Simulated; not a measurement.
With the unnamed program at the r²SCAN level (PAW), Y in the hcp (Mg type) structure (P6_3/mmc) relaxes to a = 3.686 Å, c = 5.693 Å. Y has 12 nearest neighbours from 3.55 Å (anticuboctahedral).

Electronic character: metallic (no gap).

Measured, for comparison: V (Å³/atom) 32.95 [static lattice; 0 K; as given in K. Lejaeghere, V. Van Speybroeck, G. Van Oost et al., Critical reviews in solid state and materials sciences (2013), arXiv:1204.2733] against 33.49. The calculation is for a static lattice.

Symmetry was held in the r²SCAN relaxation. The run is not spin-polarised. Axis ratios of metals converge slowly with the k-mesh, so a and c are less sure than the volume. Spin–orbit coupling is left out wherever it is not named.

Potentials: the later of the program's two PAW sets.
